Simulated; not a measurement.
# BH− (sextet): from Hartree-Fock to the top rungs, aug-cc-pVDZ, part 2 of 2

Gaussian basis; aug-cc-pVDZ, core rule «outside noble gas», up to 1 orbitals frozen.

**8. CCSDT(Q) on UHF**

Contents of in.yaml:

```yaml
crystal:
  periodic: [false, false, false]
  atoms:
    - {symbol: B, position_ang: [0.000000, 0.000000, 0.000000]}
    - {symbol: H, position_ang: [0.000000, 0.000000, 1.205800]}
basis:
  gaussian: {orbitals: aug-cc-pVDZ}
total_charge: -1
magnetization: {spin_polarized: true, initial_magnetization: 5}
correlation: {method: ccsdt_q, electrons: outside_noble_gas}
```

Command:

```
dft run in.yaml --threads 1 --pin off --events-out ev --progress --plain --max-ram 2393MiB
```

The log of the run:

```text
Functional definition: HF
  name "HF"
  cite "Fock, Z. Phys. 61, 126 (1930) doi:10.1007/BF01340294"
  parent pbe
  exchange = exact_x
  correlation = 0
504 factors; integrals over basis functions are off by at most 2.1e-7 eV
mean field evaluation 1: about -673.5895 eV, gradient 1.3e1 eV
mean field evaluation 2: about -673.5982 eV, gradient 1.3e1 eV
mean field evaluation 4: about -676.5738 eV, gradient 1.1e0 eV
mean field evaluation 8: about -676.8453 eV, gradient 1.6e0 eV
mean field evaluation 16: about -676.9021 eV, gradient 6.0e-7 eV
mean field evaluation 32: about -676.9021 eV, gradient 4.9e-4 eV
mean field evaluation 64: about -676.5703 eV, gradient 2.6e0 eV
mean field evaluation 96: about -676.0384 eV, gradient 1.5e-4 eV
mean field evaluation 128: about -674.5028 eV, gradient 4.3e-2 eV
mean field evaluation 160: about -676.0377 eV, gradient 1.7e-1 eV
mean field evaluation 192: about -672.6042 eV, gradient 1.8e0 eV
mean field evaluation 224: about -676.0384 eV, gradient 1.9e-2 eV
a density is far from that of the atoms, so the factors are made again for it
521 factors; integrals over basis functions are off by at most 1.8e-7 eV
mean field evaluation 256: about -676.7716 eV, gradient 5.9e-1 eV
mean field evaluation 288: about -676.9021 eV, gradient 1.7e-3 eV
mean field evaluation 320: about -676.4189 eV, gradient 2.0e0 eV
mean field evaluation 352: about -676.3251 eV, gradient 1.6e-3 eV
mean field evaluation 384: about -676.9020 eV, gradient 2.5e-2 eV
mean field evaluation 416: about -674.4983 eV, gradient 1.4e-1 eV
mean field evaluation 448: about -676.9021 eV, gradient 4.5e-4 eV
mean field evaluation 480: about -674.5029 eV, gradient 8.2e-3 eV
mean field -676.90207156 eV, -24.8756923093 hartree, gradient 7.7e-7 eV, S^2 8.750004; 15 other end points of the search recorded, 0 dependent functions left out
determinant -676.90207156 eV, -24.8756923093 hartree, with singles and doubles -677.67768076 eV, -24.9041954215 hartree
determinant -676.32514384 eV, -24.8544906064 hartree, with singles and doubles -677.01825945 eV, -24.8799621352 hartree
determinant -676.03837066 eV, -24.8439518864 hartree, with singles and doubles -676.73773180 eV, -24.8696529344 hartree
determinant -674.50292125 eV, -24.7875251615 hartree, with singles and doubles -675.30892719 eV, -24.8171453336 hartree
1 core orbitals not correlated: weight in the atoms' cores, before any rotation towards them, 1.000 or more for the frozen orbitals, at most 0.000 for the correlated occupied ones
reference -676.90207156 eV, -24.8756923093 hartree; 5, 0 occupied and 26, 31 virtual orbitals, 521 factors
second order -0.56405892 eV of doubles, -0.00000000 eV of singles
cycle   1  -0.71562591 eV  change   -1.5e-1 eV  update   3.9e-2
cycle   2  -0.79832086 eV  change   -8.3e-2 eV  update   2.2e-2
cycle   3  -0.80600094 eV  change   -7.7e-3 eV  update   1.2e-2
cycle   4  -0.80614095 eV  change   -1.4e-4 eV  update   5.6e-3
cycle   5  -0.80587997 eV  change    2.6e-4 eV  update   2.5e-3
cycle   6  -0.80694980 eV  change   -1.1e-3 eV  update   9.1e-4
cycle   7  -0.80705044 eV  change   -1.0e-4 eV  update   2.3e-4
cycle   8  -0.80693990 eV  change    1.1e-4 eV  update   6.3e-5
cycle   9  -0.80694727 eV  change   -7.4e-6 eV  update   2.0e-5
cycle  10  -0.80695268 eV  change   -5.4e-6 eV  update   6.0e-6
cycle  11  -0.80695303 eV  change   -3.5e-7 eV  update   1.8e-6
cycle  12  -0.80695213 eV  change    9.1e-7 eV  update   4.6e-7
cycle  13  -0.80695214 eV  change   -1.3e-8 eV  update   1.1e-7
perturbative correction -0.00016402 eV, -0.0000060275 hartree
Total energy: -677.70918772 eV, -24.9053532810 hartree
```

Wall time 12 s (1 thread of AMD EPYC, shared host).

From the report: ⟨S²⟩ of the determinant 8.750 (pure sextet: 8.75); correlation -0.8071 eV; T1 0.031; largest double amplitude 0.03.

**9. CISDTQ**

Contents of in.yaml:

```yaml
crystal:
  periodic: [false, false, false]
  atoms:
    - {symbol: B, position_ang: [0.000000, 0.000000, 0.000000]}
    - {symbol: H, position_ang: [0.000000, 0.000000, 1.205800]}
basis:
  gaussian: {orbitals: aug-cc-pVDZ}
total_charge: -1
magnetization: {spin_polarized: false, initial_magnetization: 5}
correlation: {active_space: {ras: {orbitals: [0, 5, 26], electrons: 5, max_holes: 4, max_particles: 4}, fixed_orbitals: true}}
```

Launched as before.

The log of the run, cut to the lines that bear on the results:

```text
Functional definition: HF
  name "HF"
  cite "Fock, Z. Phys. 61, 126 (1930) doi:10.1007/BF01340294"
  parent pbe
[...]
315 factors; integrals over basis functions are off by at most 3.6e-4 eV
[...]
a density is far from that of the atoms, so the factors are made again for it
321 factors; integrals over basis functions are off by at most 3.6e-4 eV
[...]
mean field -676.90165165 eV, -24.8756768778 hartree, gradient 3.5e-6 eV, S^2 8.750000; 12 other end points of the search recorded, 0 dependent functions left out
reference -676.90165165 eV, -24.8756768778 hartree; 6, 1 occupied and 26, 31 virtual orbitals, 321 factors
state -677.70867757 eV, -24.9053345331 hartree
Total energy: -677.70867757 eV, -24.9053345331 hartree
```

Wall time 16 s (1 thread of AMD EPYC, shared host).

From the report: 26,260 determinants.

**10. CASSCF and MRCISD+Q, 5 electrons in 5 orbitals**

Contents of in.yaml:

```yaml
crystal:
  periodic: [false, false, false]
  atoms:
    - {symbol: B, position_ang: [0.000000, 0.000000, 0.000000]}
    - {symbol: H, position_ang: [0.000000, 0.000000, 1.205800]}
basis:
  gaussian: {orbitals: aug-cc-pVDZ}
total_charge: -1
magnetization: {spin_polarized: false, initial_magnetization: 5}
correlation: {method: fic_mrcisd_q, electrons: outside_noble_gas, active_space: {window: {electrons: 5, orbitals: 5}, shells: [{species: B, l: s, shell: 2}, {species: B, l: p, shell: 2}, {species: H, l: s, shell: 1}]}}
```

Launched as before.

The log of the run, cut to the lines that bear on the results:

```text
Functional definition: HF
  name "HF"
  cite "Fock, Z. Phys. 61, 126 (1930) doi:10.1007/BF01340294"
  parent pbe
[...]
504 factors; integrals over basis functions are off by at most 2.1e-7 eV
[...]
a density is far from that of the atoms, so the factors are made again for it
521 factors; integrals over basis functions are off by at most 1.8e-7 eV
[...]
mean field -676.90165673 eV, -24.8756770646 hartree, gradient 6.5e-6 eV, S^2 8.750000; 12 other end points of the search recorded, 0 dependent functions left out
reference -676.90165673 eV, -24.8756770646 hartree; 6, 1 occupied and 26, 31 virtual orbitals, 521 factors
state -676.90165673 eV, -24.8756770646 hartree
contracted CI cycle   1: correlation 0.00000000 eV, 0.0000000000 hartree, residual 5.54e0 eV
contracted CI cycle   2: correlation -0.75742226 eV, -0.0278347548 hartree, residual 8.39e-1 eV
contracted CI cycle   3: correlation -0.78257779 eV, -0.0287592033 hartree, residual 2.94e-1 eV
contracted CI cycle   4: correlation -0.78553418 eV, -0.0288678486 hartree, residual 1.04e-1 eV
contracted CI cycle   5: correlation -0.78592078 eV, -0.0288820558 hartree, residual 3.49e-2 eV
contracted CI cycle   6: correlation -0.78596743 eV, -0.0288837702 hartree, residual 1.35e-2 eV
contracted CI cycle   7: correlation -0.78597308 eV, -0.0288839778 hartree, residual 3.80e-3 eV
contracted CI cycle   8: correlation -0.78597354 eV, -0.0288839948 hartree, residual 1.09e-3 eV
contracted CI cycle   9: correlation -0.78597358 eV, -0.0288839961 hartree, residual 3.12e-4 eV
state -676.90165673 eV, -24.8756770646 hartree; corrected -677.71057824 eV, -24.9054043818 hartree
Total energy: -677.71057824 eV, -24.9054043818 hartree
Checks for a lower state left out: starts, orbital_swaps
```

Run time: 6 s. Hardware: 1 thread of AMD EPYC, shared host.

From the report: 1 determinant; active occupations 1.00, 1.00, 1.00, 1.00, 1.00.

**11. CASSCF and NEVPT4(SD), 5 electrons in 5 orbitals**

Contents of in.yaml:

```yaml
crystal:
  periodic: [false, false, false]
  atoms:
    - {symbol: B, position_ang: [0.000000, 0.000000, 0.000000]}
    - {symbol: H, position_ang: [0.000000, 0.000000, 1.205800]}
basis:
  gaussian: {orbitals: aug-cc-pVDZ}
total_charge: -1
magnetization: {spin_polarized: false, initial_magnetization: 5}
correlation: {method: fic_nevpt4_sd, electrons: outside_noble_gas, active_space: {window: {electrons: 5, orbitals: 5}, shells: [{species: B, l: s, shell: 2}, {species: B, l: p, shell: 2}, {species: H, l: s, shell: 1}]}}
```

The command is unchanged.

The log of the run, cut to the lines that bear on the results:

```text
Functional definition: HF
  name "HF"
  cite "Fock, Z. Phys. 61, 126 (1930) doi:10.1007/BF01340294"
  parent pbe
[...]
504 factors; integrals over basis functions are off by at most 2.1e-7 eV
[...]
a density is far from that of the atoms, so the factors are made again for it
521 factors; integrals over basis functions are off by at most 1.8e-7 eV
[...]
mean field -676.90165673 eV, -24.8756770646 hartree, gradient 6.5e-6 eV, S^2 8.750000; 12 other end points of the search recorded, 0 dependent functions left out
reference -676.90165673 eV, -24.8756770646 hartree; 6, 1 occupied and 26, 31 virtual orbitals, 521 factors
state -676.90165673 eV, -24.8756770646 hartree
state -676.90165673 eV, -24.8756770646 hartree; corrected -677.62124924 eV, -24.9021216014 hartree
Total energy: -677.62124924 eV, -24.9021216014 hartree
Checks for a lower state left out: starts, orbital_swaps
```

Run time: 6.5 s. Hardware: 1 thread of AMD EPYC, shared host.

From the report: 1 determinant; active occupations 1.00, 1.00, 1.00, 1.00, 1.00.

**12. CASSCF and NEVPT2, 5 electrons in 5 orbitals**

Contents of in.yaml:

```yaml
crystal:
  periodic: [false, false, false]
  atoms:
    - {symbol: B, position_ang: [0.000000, 0.000000, 0.000000]}
    - {symbol: H, position_ang: [0.000000, 0.000000, 1.205800]}
basis:
  gaussian: {orbitals: aug-cc-pVDZ}
total_charge: -1
magnetization: {spin_polarized: false, initial_magnetization: 5}
correlation: {method: sc_nevpt2, electrons: outside_noble_gas, active_space: {window: {electrons: 5, orbitals: 5}, shells: [{species: B, l: s, shell: 2}, {species: B, l: p, shell: 2}, {species: H, l: s, shell: 1}]}}
```

The command is unchanged.

The log of the run, cut to the lines that bear on the results:

```text
Functional definition: HF
  name "HF"
  cite "Fock, Z. Phys. 61, 126 (1930) doi:10.1007/BF01340294"
  parent pbe
[...]
504 factors; integrals over basis functions are off by at most 2.1e-7 eV
[...]
a density is far from that of the atoms, so the factors are made again for it
521 factors; integrals over basis functions are off by at most 1.8e-7 eV
[...]
mean field -676.90165673 eV, -24.8756770646 hartree, gradient 6.5e-6 eV, S^2 8.750000; 12 other end points of the search recorded, 0 dependent functions left out
reference -676.90165673 eV, -24.8756770646 hartree; 6, 1 occupied and 26, 31 virtual orbitals, 521 factors
state -676.90165673 eV, -24.8756770646 hartree
state -676.90165673 eV, -24.8756770646 hartree; corrected -677.34171643 eV, -24.8918489599 hartree
Total energy: -677.34171643 eV, -24.8918489599 hartree
Checks for a lower state left out: starts, orbital_swaps
```

It took 4.6 s on 1 thread of AMD EPYC, shared host.

From the report: 1 determinant; active occupations 1.00, 1.00, 1.00, 1.00, 1.00.

**13. Full CI**

Contents of in.yaml:

```yaml
crystal:
  periodic: [false, false, false]
  atoms:
    - {symbol: B, position_ang: [0.000000, 0.000000, 0.000000]}
    - {symbol: H, position_ang: [0.000000, 0.000000, 1.205800]}
basis:
  gaussian: {orbitals: aug-cc-pVDZ}
total_charge: -1
magnetization: {spin_polarized: false, initial_magnetization: 5}
correlation: {method: fci, electrons: outside_noble_gas}
```

The command is unchanged.

The log of the run, cut to the lines that bear on the results:

```text
Functional definition: HF
  name "HF"
  cite "Fock, Z. Phys. 61, 126 (1930) doi:10.1007/BF01340294"
  parent pbe
[...]
504 factors; integrals over basis functions are off by at most 2.1e-7 eV
[...]
a density is far from that of the atoms, so the factors are made again for it
521 factors; integrals over basis functions are off by at most 1.8e-7 eV
[...]
mean field -676.90165673 eV, -24.8756770646 hartree, gradient 6.5e-6 eV, S^2 8.750000; 12 other end points of the search recorded, 0 dependent functions left out
[...]
determinant -676.90165673 eV, -24.8756770646 hartree, with singles and doubles -677.66661189 eV, -24.9037886481 hartree
determinant -676.03788094 eV, -24.8439338896 hartree, with singles and doubles -676.73568134 eV, -24.8695775815 hartree
1 core orbitals not correlated: weight in the atoms' cores, before any rotation towards them, 1.000 or more for the frozen orbitals, at most 0.000 for the correlated occupied ones
reference -676.90165673 eV, -24.8756770646 hartree; 5, 0 occupied and 26, 31 virtual orbitals, 521 factors
state -677.70871454 eV, -24.9053358918 hartree
Total energy: -677.70871454 eV, -24.9053358918 hartree
```

Run time: 21 s. Hardware: 1 thread of AMD EPYC, shared host.

From the report: 42,952 determinants, symmetry A2.

**14. How many determinants matter**

Natural occupations of the FCI state about the gap (report; correlated orbitals 1 to 10): 0.998, 0.990, 0.988, 0.985, 0.985, 0.008, 0.008, 0.008, 0.005, 0.004. The count of effectively unpaired electrons, Σ n²(2 − n)², is 5.00; a single determinant of this spin has 5.

**15. All levels against the top one**

The yardstick is full CI for this spin, exact in this basis with these frozen cores. Rows without a time come out of other runs: HF, MP2 and CCSD of CCSD(T), CCSDT of CCSDT(Q), CASSCF and MRCISD of the multireference runs.

Differences are taken before rounding.

```tsv
method	energy from the lowest RHF (kcal/mol)	from FCI (kcal/mol)	time
RHF	0.00	+18.61	
UHF	-0.01	+18.60	
RMP2	-13.01	+5.60	
UMP2	-13.02	+5.59	
CISD	-18.13	+0.49	4.8 s
RCCSD	-18.29	+0.33	
UCCSD	-18.30	+0.32	
RCCSD(T)	-18.52	+0.10	10 s
UCCSD(T)	-18.53	+0.09	7.5 s
BCCD(T)	-18.51	+0.10	12 s
RCCSDT	-18.61	0.00	
UCCSDT	-18.62	-0.01	
CISDTQ	-18.61	0.00	16 s
RCCSDT(Q)	-18.61	0.00	19 s
UCCSDT(Q)	-18.62	-0.01	12 s
CASSCF valence	0.00	+18.61	
NEVPT2 valence	-10.15	+8.46	4.6 s
NEVPT4(SD) valence	-16.59	+2.02	6.5 s
MRCISD valence	-18.13	+0.49	
MRCISD+Q valence	-18.65	-0.04	6 s
FCI	-18.61	0	21 s
```

Among the levels timed on like hardware and quicker than the yardstick, those that no quicker one beats, quickest first: NEVPT2 valence (4.6 s, +8.46 kcal/mol); CISD (4.8 s, +0.49 kcal/mol); MRCISD+Q valence (6 s, -0.04 kcal/mol); UCCSDT(Q) (12 s, -0.01 kcal/mol); CISDTQ (16 s, 0.00 kcal/mol); RCCSDT(Q) (19 s, 0.00 kcal/mol).

**16. Results**

What follows sums up all 2 parts.

| quantity | value |
| --- | --- |
| FCI below the RHF energy | -0.8071 eV |
| RMP2 from FCI | +5.60 kcal/mol |
| UMP2 from FCI | +5.59 kcal/mol |
| RCCSD from FCI | +0.33 kcal/mol |
| RCCSD(T) from FCI | +0.10 kcal/mol |
| UCCSD(T) from FCI | +0.09 kcal/mol |
| RCCSDT(Q) from FCI | 0.00 kcal/mol |
| UCCSDT(Q) from FCI | -0.01 kcal/mol |
| NEVPT2 valence from FCI | +8.46 kcal/mol |
| NEVPT4(SD) valence from FCI | +2.02 kcal/mol |
| MRCISD+Q valence from FCI | -0.04 kcal/mol |
| levels within 1 kcal/mol (43 meV) | CISD, RCCSD, UCCSD, RCCSD(T), UCCSD(T), BCCD(T), RCCSDT, UCCSDT, CISDTQ, RCCSDT(Q), UCCSDT(Q), MRCISD valence, MRCISD+Q valence |
| T1 diagnostic | 0.030 |
| effectively unpaired electrons | 5.00 |

**Reading.** RCCSD(T) lands +0.10 kcal/mol from the yardstick (0.5 % of the correlation energy). One determinant dominates. Of the multireference levels listed MRCISD+Q valence comes nearest in total energy (-0.04 kcal/mol), which doesn't show that its space is the better one. These misses are within one basis, not against nature; the frozen cores of restricted and unrestricted runs differ, which can shift their rows. The highest orbital lies above zero: the basis alone holds the extra electron.

For cost: RCCSDT(Q) gets within 0.00 kcal/mol in 19 s, where FCI took 21 s; the quickest level in the cost chart, NEVPT2 valence, takes 4.6 s and misses by 8.46 kcal/mol.
